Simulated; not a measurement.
# AlS (doublet): PBE0, B3LYP, BHLYP over a scan of the distance Al1–S2, 6-31G, part 2 of 3

Gaussian basis; 6-31G, all electrons in the functionals.

### Step 11. PBE0, 5.351 Å

in.yaml

```yaml
crystal:
  periodic: [false, false, false]
  atoms:
    - {symbol: Al, position_ang: [0.000000, 0.000000, 0.000000]}
    - {symbol: S, position_ang: [0.000000, 0.000000, 5.351000]}
basis:
  gaussian: {orbitals: 6-31G}
magnetization: {spin_polarized: true, initial_magnetization: 1}
hamiltonian: {xc: {name: PBE0}}
output: {forces: true, orbitals: {seedname: orbitals}}
```

Run with:

```
$ dft run in.yaml --threads 1 --pin off --events-out ev --progress --plain --max-ram 2393MiB
```

The log of the run, cut to the lines that bear on the results:

```text
Functional definition: PBE0
  name "PBE0"
  cite "Adamo & Barone, J. Chem. Phys. 110, 6158 (1999) doi:10.1063/1.478522"
  cite "Perdew, Burke & Ernzerhof, Phys. Rev. Lett. 77, 3865 (1996) doi:10.1103/PhysRevLett.77.3865"
  parent pbe
[...]
278 factors; integrals over basis functions are off by at most 4.1e-4 eV
[...]
mean field -17420.22869869 eV, -640.1815968219 hartree, gradient 3.2e-6 eV, S^2 1.484667; 12 other end points of the search recorded, 0 dependent functions left out
[...]
reference -17420.22872695 eV, -640.1815978601 hartree; 15, 14 occupied and 11, 12 virtual orbitals, 278 factors
Total energy: -17420.22872695 eV, -640.1815978601 hartree
Atom 0 at     0.000000     0.000000     0.000000 Å, force     0.000000    -0.000000     0.201410 eV/Å
Atom 1 at     0.000000     0.000000     5.351000 Å, force    -0.000000     0.000000    -0.201410 eV/Å
Dipole moment:     0.000000    -0.000000    -1.250434 e Å
```

Wall time 4.8 s (1 thread of INTEL XEON PLATINUM 8581C at 2.10GHz, shared host).

From the report: ⟨S²⟩ of the determinant 1.485 (pure doublet: 0.75). The determinant is far from a pure spin state, so its energy mixes those of several spin states (harmless only where they are near-degenerate, as at dissociation).

From 2.032 Å: +303.1 kJ/mol.

### Step 12. PBE0, 6.736 Å

in.yaml

```yaml
crystal:
  periodic: [false, false, false]
  atoms:
    - {symbol: Al, position_ang: [0.000000, 0.000000, 0.000000]}
    - {symbol: S, position_ang: [0.000000, 0.000000, 6.736000]}
basis:
  gaussian: {orbitals: 6-31G}
magnetization: {spin_polarized: true, initial_magnetization: 1}
hamiltonian: {xc: {name: PBE0}}
output: {orbitals: {seedname: orbitals}}
```

Same command.

The log of the run, cut to the lines that bear on the results:

```text
Functional definition: PBE0
  name "PBE0"
  cite "Adamo & Barone, J. Chem. Phys. 110, 6158 (1999) doi:10.1063/1.478522"
  cite "Perdew, Burke & Ernzerhof, Phys. Rev. Lett. 77, 3865 (1996) doi:10.1103/PhysRevLett.77.3865"
  parent pbe
[...]
278 factors; integrals over basis functions are off by at most 2.1e-4 eV
[...]
mean field -17420.07749482 eV, -640.1760401821 hartree, gradient 1.7e-6 eV, S^2 1.579160; 8 other end points of the search recorded, 0 dependent functions left out
reference -17420.07752440 eV, -640.1760412690 hartree; 15, 14 occupied and 11, 12 virtual orbitals, 278 factors
Total energy: -17420.07752440 eV, -640.1760412690 hartree
```

Wall time 11 s (1 thread of INTEL XEON PLATINUM 8581C at 2.10GHz, shared host).

From the report: ⟨S²⟩ of the determinant 1.579 (pure doublet: 0.75). The determinant is far from a pure spin state, so its energy mixes those of several spin states (harmless only where they are near-degenerate, as at dissociation).

From 2.032 Å: +317.7 kJ/mol.

### Step 13. B3LYP, 1.601 Å

in.yaml

```yaml
crystal:
  periodic: [false, false, false]
  atoms:
    - {symbol: Al, position_ang: [0.000000, 0.000000, 0.000000]}
    - {symbol: S, position_ang: [0.000000, 0.000000, 1.601000]}
basis:
  gaussian: {orbitals: 6-31G}
magnetization: {spin_polarized: true, initial_magnetization: 1}
hamiltonian: {xc: {name: B3LYP}}
```

The command is unchanged.

The log of the run, cut to the lines that bear on the results:

```text
Functional definition: B3LYP
  name "B3LYP"
  cite "Stephens, Devlin, Chabalowski & Frisch, J. Phys. Chem. 98, 11623 (1994) doi:10.1021/j100096a001"
  cite "Becke, Phys. Rev. A 38, 3098 (1988) doi:10.1103/PhysRevA.38.3098"
  cite "Lee, Yang & Parr, Phys. Rev. B 37, 785 (1988) doi:10.1103/PhysRevB.37.785"
  cite "Vosko, Wilk & Nusair, Can. J. Phys. 58, 1200 (1980) doi:10.1139/p80-159"
[...]
283 factors; integrals over basis functions are off by at most 8.6e-5 eV
[...]
mean field -17426.14432151 eV, -640.3989919505 hartree, gradient 2.9e-5 eV, S^2 0.752899; 0 other end points of the search recorded, 0 dependent functions left out
reference -17426.14449620 eV, -640.3989983703 hartree; 15, 14 occupied and 11, 12 virtual orbitals, 283 factors
Total energy: -17426.14449620 eV, -640.3989983703 hartree
```

It took 0.48 s on 1 thread of INTEL XEON PLATINUM 8581C at 2.10GHz, shared host.

From the report: ⟨S²⟩ of the determinant 0.753 (pure doublet: 0.75).

### Step 14. B3LYP, 1.832 Å

in.yaml, as its differences from that of step 13:

```diff
@@ -4,3 +4,3 @@
     - {symbol: Al, position_ang: [0.000000, 0.000000, 0.000000]}
-    - {symbol: S, position_ang: [0.000000, 0.000000, 1.601000]}
+    - {symbol: S, position_ang: [0.000000, 0.000000, 1.832000]}
 basis:
```

Same command.

The log of the run, cut to the lines that bear on the results:

```text
Functional definition: B3LYP
  name "B3LYP"
  cite "Stephens, Devlin, Chabalowski & Frisch, J. Phys. Chem. 98, 11623 (1994) doi:10.1021/j100096a001"
  cite "Becke, Phys. Rev. A 38, 3098 (1988) doi:10.1103/PhysRevA.38.3098"
  cite "Lee, Yang & Parr, Phys. Rev. B 37, 785 (1988) doi:10.1103/PhysRevB.37.785"
  cite "Vosko, Wilk & Nusair, Can. J. Phys. 58, 1200 (1980) doi:10.1139/p80-159"
[...]
281 factors; integrals over basis functions are off by at most 1.0e-4 eV
[...]
mean field -17430.24157711 eV, -640.5495633167 hartree, gradient 2.9e-5 eV, S^2 0.753655; 0 other end points of the search recorded, 0 dependent functions left out
reference -17430.24175202 eV, -640.5495697444 hartree; 15, 14 occupied and 11, 12 virtual orbitals, 281 factors
Total energy: -17430.24175202 eV, -640.5495697444 hartree
```

Run time: 0.48 s. Hardware: 1 thread of INTEL XEON PLATINUM 8581C at 2.10GHz, shared host.

From the report: ⟨S²⟩ of the determinant 0.754 (pure doublet: 0.75).

### Step 15. B3LYP, 2.032 Å

in.yaml, as its differences from that of step 14:

```diff
@@ -4,3 +4,3 @@
     - {symbol: Al, position_ang: [0.000000, 0.000000, 0.000000]}
-    - {symbol: S, position_ang: [0.000000, 0.000000, 1.832000]}
+    - {symbol: S, position_ang: [0.000000, 0.000000, 2.031600]}
 basis:
```

The command is unchanged.

The log of the run, cut to the lines that bear on the results:

```text
Functional definition: B3LYP
  name "B3LYP"
  cite "Stephens, Devlin, Chabalowski & Frisch, J. Phys. Chem. 98, 11623 (1994) doi:10.1021/j100096a001"
  cite "Becke, Phys. Rev. A 38, 3098 (1988) doi:10.1103/PhysRevA.38.3098"
  cite "Lee, Yang & Parr, Phys. Rev. B 37, 785 (1988) doi:10.1103/PhysRevB.37.785"
  cite "Vosko, Wilk & Nusair, Can. J. Phys. 58, 1200 (1980) doi:10.1139/p80-159"
[...]
279 factors; integrals over basis functions are off by at most 1.1e-4 eV
[...]
mean field -17431.27060602 eV, -640.5873794318 hartree, gradient 1.5e-5 eV, S^2 0.754477; 1 other end points of the search recorded, 0 dependent functions left out
reference -17431.27078075 eV, -640.5873858528 hartree; 15, 14 occupied and 11, 12 virtual orbitals, 279 factors
Total energy: -17431.27078075 eV, -640.5873858528 hartree
```

Run time: 0.55 s. Hardware: 1 thread of INTEL XEON PLATINUM 8581C at 2.10GHz, shared host.

From the report: ⟨S²⟩ of the determinant 0.754 (pure doublet: 0.75).

### Step 16. B3LYP, 2.262 Å

in.yaml, as its differences from that of step 15:

```diff
@@ -4,3 +4,3 @@
     - {symbol: Al, position_ang: [0.000000, 0.000000, 0.000000]}
-    - {symbol: S, position_ang: [0.000000, 0.000000, 2.031600]}
+    - {symbol: S, position_ang: [0.000000, 0.000000, 2.262000]}
 basis:
```

The command is unchanged.

The log of the run, cut to the lines that bear on the results:

```text
Functional definition: B3LYP
  name "B3LYP"
  cite "Stephens, Devlin, Chabalowski & Frisch, J. Phys. Chem. 98, 11623 (1994) doi:10.1021/j100096a001"
  cite "Becke, Phys. Rev. A 38, 3098 (1988) doi:10.1103/PhysRevA.38.3098"
  cite "Lee, Yang & Parr, Phys. Rev. B 37, 785 (1988) doi:10.1103/PhysRevB.37.785"
  cite "Vosko, Wilk & Nusair, Can. J. Phys. 58, 1200 (1980) doi:10.1139/p80-159"
[...]
278 factors; integrals over basis functions are off by at most 1.1e-4 eV
[...]
mean field -17431.26235142 eV, -640.5870760806 hartree, gradient 8.4e-6 eV, S^2 0.756820; 4 other end points of the search recorded, 0 dependent functions left out
reference -17431.26252814 eV, -640.5870825752 hartree; 15, 14 occupied and 11, 12 virtual orbitals, 278 factors
Total energy: -17431.26252814 eV, -640.5870825752 hartree
```

It took 0.97 s on 1 thread of INTEL XEON PLATINUM 8581C at 2.10GHz, shared host.

From the report: ⟨S²⟩ of the determinant 0.757 (pure doublet: 0.75).

From 2.032 Å: +0.8 kJ/mol.

### Step 17. B3LYP, 2.471 Å

in.yaml, as its differences from that of step 16:

```diff
@@ -4,3 +4,3 @@
     - {symbol: Al, position_ang: [0.000000, 0.000000, 0.000000]}
-    - {symbol: S, position_ang: [0.000000, 0.000000, 2.262000]}
+    - {symbol: S, position_ang: [0.000000, 0.000000, 2.471000]}
 basis:
```

The command is unchanged.

The log of the run, cut to the lines that bear on the results:

```text
Functional definition: B3LYP
  name "B3LYP"
  cite "Stephens, Devlin, Chabalowski & Frisch, J. Phys. Chem. 98, 11623 (1994) doi:10.1021/j100096a001"
  cite "Becke, Phys. Rev. A 38, 3098 (1988) doi:10.1103/PhysRevA.38.3098"
  cite "Lee, Yang & Parr, Phys. Rev. B 37, 785 (1988) doi:10.1103/PhysRevB.37.785"
  cite "Vosko, Wilk & Nusair, Can. J. Phys. 58, 1200 (1980) doi:10.1139/p80-159"
[...]
278 factors; integrals over basis functions are off by at most 1.1e-4 eV
[...]
mean field -17431.04581141 eV, -640.5791183822 hartree, gradient 1.2e-6 eV, S^2 0.752795; 7 other end points of the search recorded, 0 dependent functions left out
reference -17431.04599609 eV, -640.5791251688 hartree; 15, 14 occupied and 11, 12 virtual orbitals, 278 factors
Total energy: -17431.04599609 eV, -640.5791251688 hartree
```

Run time: 2.3 s. Hardware: 1 thread of INTEL XEON PLATINUM 8581C at 2.10GHz, shared host.

From the report: ⟨S²⟩ of the determinant 0.753 (pure doublet: 0.75).

From 2.032 Å: +21.7 kJ/mol.

### Step 18. B3LYP, 2.839 Å

in.yaml, as its differences from that of step 17:

```diff
@@ -4,3 +4,3 @@
     - {symbol: Al, position_ang: [0.000000, 0.000000, 0.000000]}
-    - {symbol: S, position_ang: [0.000000, 0.000000, 2.471000]}
+    - {symbol: S, position_ang: [0.000000, 0.000000, 2.839000]}
 basis:
```

Same command.

The log of the run, cut to the lines that bear on the results:

```text
Functional definition: B3LYP
  name "B3LYP"
  cite "Stephens, Devlin, Chabalowski & Frisch, J. Phys. Chem. 98, 11623 (1994) doi:10.1021/j100096a001"
  cite "Becke, Phys. Rev. A 38, 3098 (1988) doi:10.1103/PhysRevA.38.3098"
  cite "Lee, Yang & Parr, Phys. Rev. B 37, 785 (1988) doi:10.1103/PhysRevB.37.785"
  cite "Vosko, Wilk & Nusair, Can. J. Phys. 58, 1200 (1980) doi:10.1139/p80-159"
[...]
278 factors; integrals over basis functions are off by at most 1.2e-4 eV
[...]
mean field -17430.62120670 eV, -640.5635144468 hartree, gradient 4.3e-6 eV, S^2 0.756472; 6 other end points of the search recorded, 0 dependent functions left out
reference -17430.62139660 eV, -640.5635214254 hartree; 15, 14 occupied and 11, 12 virtual orbitals, 278 factors
Total energy: -17430.62139660 eV, -640.5635214254 hartree
```

Wall time 1.9 s (1 thread of INTEL XEON PLATINUM 8581C at 2.10GHz, shared host).

From the report: ⟨S²⟩ of the determinant 0.756 (pure doublet: 0.75).

From 2.032 Å: +62.7 kJ/mol.

### Step 19. B3LYP, 3.234 Å

in.yaml, as its differences from that of step 18:

```diff
@@ -4,3 +4,3 @@
     - {symbol: Al, position_ang: [0.000000, 0.000000, 0.000000]}
-    - {symbol: S, position_ang: [0.000000, 0.000000, 2.839000]}
+    - {symbol: S, position_ang: [0.000000, 0.000000, 3.234000]}
 basis:
```

Launched as before.

The log of the run, cut to the lines that bear on the results:

```text
Functional definition: B3LYP
  name "B3LYP"
  cite "Stephens, Devlin, Chabalowski & Frisch, J. Phys. Chem. 98, 11623 (1994) doi:10.1021/j100096a001"
  cite "Becke, Phys. Rev. A 38, 3098 (1988) doi:10.1103/PhysRevA.38.3098"
  cite "Lee, Yang & Parr, Phys. Rev. B 37, 785 (1988) doi:10.1103/PhysRevB.37.785"
  cite "Vosko, Wilk & Nusair, Can. J. Phys. 58, 1200 (1980) doi:10.1139/p80-159"
[...]
278 factors; integrals over basis functions are off by at most 1.3e-4 eV
[...]
mean field -17429.97461652 eV, -640.5397526960 hartree, gradient 6.3e-6 eV, S^2 0.769955; 10 other end points of the search recorded, 0 dependent functions left out
reference -17429.97481113 eV, -640.5397598476 hartree; 15, 14 occupied and 11, 12 virtual orbitals, 278 factors
Total energy: -17429.97481113 eV, -640.5397598476 hartree
```

Run time: 2.3 s. Hardware: 1 thread of INTEL XEON PLATINUM 8581C at 2.10GHz, shared host.

From the report: ⟨S²⟩ of the determinant 0.770 (pure doublet: 0.75).

From 2.032 Å: +125.0 kJ/mol.

### Step 20. B3LYP, 3.740 Å

in.yaml, as its differences from that of step 19:

```diff
@@ -4,3 +4,3 @@
     - {symbol: Al, position_ang: [0.000000, 0.000000, 0.000000]}
-    - {symbol: S, position_ang: [0.000000, 0.000000, 3.234000]}
+    - {symbol: S, position_ang: [0.000000, 0.000000, 3.740000]}
 basis:
```

Same command.

The log of the run, cut to the lines that bear on the results:

```text
Functional definition: B3LYP
  name "B3LYP"
  cite "Stephens, Devlin, Chabalowski & Frisch, J. Phys. Chem. 98, 11623 (1994) doi:10.1021/j100096a001"
  cite "Becke, Phys. Rev. A 38, 3098 (1988) doi:10.1103/PhysRevA.38.3098"
  cite "Lee, Yang & Parr, Phys. Rev. B 37, 785 (1988) doi:10.1103/PhysRevB.37.785"
  cite "Vosko, Wilk & Nusair, Can. J. Phys. 58, 1200 (1980) doi:10.1139/p80-159"
[...]
278 factors; integrals over basis functions are off by at most 1.4e-4 eV
[...]
mean field -17429.24499943 eV, -640.5129397623 hartree, gradient 8.4e-6 eV, S^2 0.880375; 15 other end points of the search recorded, 0 dependent functions left out
reference -17429.24519841 eV, -640.5129470749 hartree; 15, 14 occupied and 11, 12 virtual orbitals, 278 factors
Total energy: -17429.24519841 eV, -640.5129470749 hartree
```

Run time: 4.2 s. Hardware: 1 thread of INTEL XEON PLATINUM 8581C at 2.10GHz, shared host.

From the report: ⟨S²⟩ of the determinant 0.880 (pure doublet: 0.75).

From 2.032 Å: +195.4 kJ/mol.

### Step 21. B3LYP, 4.447 Å

in.yaml, as its differences from that of step 20:

```diff
@@ -4,3 +4,3 @@
     - {symbol: Al, position_ang: [0.000000, 0.000000, 0.000000]}
-    - {symbol: S, position_ang: [0.000000, 0.000000, 3.740000]}
+    - {symbol: S, position_ang: [0.000000, 0.000000, 4.447000]}
 basis:
```

The command is unchanged.

The log of the run, cut to the lines that bear on the results:

```text
Functional definition: B3LYP
  name "B3LYP"
  cite "Stephens, Devlin, Chabalowski & Frisch, J. Phys. Chem. 98, 11623 (1994) doi:10.1021/j100096a001"
  cite "Becke, Phys. Rev. A 38, 3098 (1988) doi:10.1103/PhysRevA.38.3098"
  cite "Lee, Yang & Parr, Phys. Rev. B 37, 785 (1988) doi:10.1103/PhysRevB.37.785"
  cite "Vosko, Wilk & Nusair, Can. J. Phys. 58, 1200 (1980) doi:10.1139/p80-159"
[...]
278 factors; integrals over basis functions are off by at most 2.3e-4 eV
[...]
mean field -17428.65934111 eV, -640.4914172163 hartree, gradient 2.2e-6 eV, S^2 1.246737; 15 other end points of the search recorded, 0 dependent functions left out
reference -17428.65955537 eV, -640.4914250901 hartree; 15, 14 occupied and 11, 12 virtual orbitals, 278 factors
Total energy: -17428.65955537 eV, -640.4914250901 hartree
```

It took 4 s on 1 thread of INTEL XEON PLATINUM 8581C at 2.10GHz, shared host.

From the report: ⟨S²⟩ of the determinant 1.247 (pure doublet: 0.75).

From 2.032 Å: +251.9 kJ/mol.

### Step 22. B3LYP, 5.351 Å

in.yaml, as its differences from that of step 21:

```diff
@@ -4,3 +4,3 @@
     - {symbol: Al, position_ang: [0.000000, 0.000000, 0.000000]}
-    - {symbol: S, position_ang: [0.000000, 0.000000, 4.447000]}
+    - {symbol: S, position_ang: [0.000000, 0.000000, 5.351000]}
 basis:
```

Launched as before.

The log of the run, cut to the lines that bear on the results:

```text
Functional definition: B3LYP
  name "B3LYP"
  cite "Stephens, Devlin, Chabalowski & Frisch, J. Phys. Chem. 98, 11623 (1994) doi:10.1021/j100096a001"
  cite "Becke, Phys. Rev. A 38, 3098 (1988) doi:10.1103/PhysRevA.38.3098"
  cite "Lee, Yang & Parr, Phys. Rev. B 37, 785 (1988) doi:10.1103/PhysRevB.37.785"
  cite "Vosko, Wilk & Nusair, Can. J. Phys. 58, 1200 (1980) doi:10.1139/p80-159"
[...]
278 factors; integrals over basis functions are off by at most 4.1e-4 eV
[...]
mean field -17428.35084765 eV, -640.4800802906 hartree, gradient 7.9e-6 eV, S^2 1.431928; 11 other end points of the search recorded, 0 dependent functions left out
reference -17428.35107966 eV, -640.4800888168 hartree; 15, 14 occupied and 11, 12 virtual orbitals, 278 factors
Total energy: -17428.35107966 eV, -640.4800888168 hartree
```

Wall time 5.5 s (1 thread of INTEL XEON PLATINUM 8581C at 2.10GHz, shared host).

From the report: ⟨S²⟩ of the determinant 1.432 (pure doublet: 0.75). The determinant is far from a pure spin state, so its energy mixes those of several spin states (harmless only where they are near-degenerate, as at dissociation).

From 2.032 Å: +281.7 kJ/mol.

### Step 23. B3LYP, 6.736 Å

in.yaml, as its differences from that of step 22:

```diff
@@ -4,3 +4,3 @@
     - {symbol: Al, position_ang: [0.000000, 0.000000, 0.000000]}
-    - {symbol: S, position_ang: [0.000000, 0.000000, 5.351000]}
+    - {symbol: S, position_ang: [0.000000, 0.000000, 6.736000]}
 basis:
```

Same command.

The log of the run, cut to the lines that bear on the results:

```text
Functional definition: B3LYP
  name "B3LYP"
  cite "Stephens, Devlin, Chabalowski & Frisch, J. Phys. Chem. 98, 11623 (1994) doi:10.1021/j100096a001"
  cite "Becke, Phys. Rev. A 38, 3098 (1988) doi:10.1103/PhysRevA.38.3098"
  cite "Lee, Yang & Parr, Phys. Rev. B 37, 785 (1988) doi:10.1103/PhysRevB.37.785"
  cite "Vosko, Wilk & Nusair, Can. J. Phys. 58, 1200 (1980) doi:10.1139/p80-159"
[...]
278 factors; integrals over basis functions are off by at most 2.1e-4 eV
[...]
mean field -17428.18741132 eV, -640.4740741164 hartree, gradient 9.3e-7 eV, S^2 1.524130; 6 other end points of the search recorded, 0 dependent functions left out
reference -17428.18765841 eV, -640.4740831966 hartree; 15, 14 occupied and 11, 12 virtual orbitals, 278 factors
Total energy: -17428.18765841 eV, -640.4740831966 hartree
```

Wall time 9.5 s (1 thread of INTEL XEON PLATINUM 8581C at 2.10GHz, shared host).

From the report: ⟨S²⟩ of the determinant 1.524 (pure doublet: 0.75). The determinant is far from a pure spin state, so its energy mixes those of several spin states (harmless only where they are near-degenerate, as at dissociation).

From 2.032 Å: +297.5 kJ/mol.

### Step 24. BHLYP, 1.601 Å

in.yaml

```yaml
crystal:
  periodic: [false, false, false]
  atoms:
    - {symbol: Al, position_ang: [0.000000, 0.000000, 0.000000]}
    - {symbol: S, position_ang: [0.000000, 0.000000, 1.601000]}
basis:
  gaussian: {orbitals: 6-31G}
magnetization: {spin_polarized: true, initial_magnetization: 1}
hamiltonian: {xc: {name: BHLYP}}
```

Launched as before.

The log of the run, cut to the lines that bear on the results:

```text
Functional definition: BHLYP
  name "BHLYP"
  cite "Becke, J. Chem. Phys. 98, 1372 (1993) doi:10.1063/1.464304"
  cite "Becke, Phys. Rev. A 38, 3098 (1988) doi:10.1103/PhysRevA.38.3098"
  cite "Lee, Yang & Parr, Phys. Rev. B 37, 785 (1988) doi:10.1103/PhysRevB.37.785"
[...]
283 factors; integrals over basis functions are off by at most 8.6e-5 eV
[...]
mean field -17425.14885090 eV, -640.3624090803 hartree, gradient 6.2e-5 eV, S^2 0.754235; 0 other end points of the search recorded, 0 dependent functions left out
reference -17425.14896967 eV, -640.3624134452 hartree; 15, 14 occupied and 11, 12 virtual orbitals, 283 factors
Total energy: -17425.14896967 eV, -640.3624134452 hartree
```

It took 0.48 s on 1 thread of INTEL XEON PLATINUM 8581C at 2.10GHz, shared host.

From the report: ⟨S²⟩ of the determinant 0.754 (pure doublet: 0.75).

### Step 25. BHLYP, 1.832 Å

in.yaml, as its differences from that of step 24:

```diff
@@ -4,3 +4,3 @@
     - {symbol: Al, position_ang: [0.000000, 0.000000, 0.000000]}
-    - {symbol: S, position_ang: [0.000000, 0.000000, 1.601000]}
+    - {symbol: S, position_ang: [0.000000, 0.000000, 1.832000]}
 basis:
```

Same command.

The log of the run, cut to the lines that bear on the results:

```text
Functional definition: BHLYP
  name "BHLYP"
  cite "Becke, J. Chem. Phys. 98, 1372 (1993) doi:10.1063/1.464304"
  cite "Becke, Phys. Rev. A 38, 3098 (1988) doi:10.1103/PhysRevA.38.3098"
  cite "Lee, Yang & Parr, Phys. Rev. B 37, 785 (1988) doi:10.1103/PhysRevB.37.785"
[...]
281 factors; integrals over basis functions are off by at most 1.0e-4 eV
[...]
mean field -17429.19797572 eV, -640.5112116730 hartree, gradient 2.6e-5 eV, S^2 0.755632; 0 other end points of the search recorded, 0 dependent functions left out
reference -17429.19809468 eV, -640.5112160448 hartree; 15, 14 occupied and 11, 12 virtual orbitals, 281 factors
Total energy: -17429.19809468 eV, -640.5112160448 hartree
```

Wall time 0.51 s (1 thread of INTEL XEON PLATINUM 8581C at 2.10GHz, shared host).

From the report: ⟨S²⟩ of the determinant 0.756 (pure doublet: 0.75).

### Step 26. BHLYP, 2.032 Å

in.yaml, as its differences from that of step 25:

```diff
@@ -4,3 +4,3 @@
     - {symbol: Al, position_ang: [0.000000, 0.000000, 0.000000]}
-    - {symbol: S, position_ang: [0.000000, 0.000000, 1.832000]}
+    - {symbol: S, position_ang: [0.000000, 0.000000, 2.031600]}
 basis:
```

The command is unchanged.

The log of the run, cut to the lines that bear on the results:

```text
Functional definition: BHLYP
  name "BHLYP"
  cite "Becke, J. Chem. Phys. 98, 1372 (1993) doi:10.1063/1.464304"
  cite "Becke, Phys. Rev. A 38, 3098 (1988) doi:10.1103/PhysRevA.38.3098"
  cite "Lee, Yang & Parr, Phys. Rev. B 37, 785 (1988) doi:10.1103/PhysRevB.37.785"
[...]
279 factors; integrals over basis functions are off by at most 1.1e-4 eV
[...]
mean field -17430.18116426 eV, -640.5473431855 hartree, gradient 2.8e-5 eV, S^2 0.758527; 1 other end points of the search recorded, 0 dependent functions left out
reference -17430.18128329 eV, -640.5473475598 hartree; 15, 14 occupied and 11, 12 virtual orbitals, 279 factors
Total energy: -17430.18128329 eV, -640.5473475598 hartree
```

Run time: 0.57 s. Hardware: 1 thread of INTEL XEON PLATINUM 8581C at 2.10GHz, shared host.

From the report: ⟨S²⟩ of the determinant 0.759 (pure doublet: 0.75).

[end of part 2 of 3]

Hardware used for the timed runs behind this: one thread of Intel Xeon Platinum 8581C. The machines were shared, and the program was a development build.
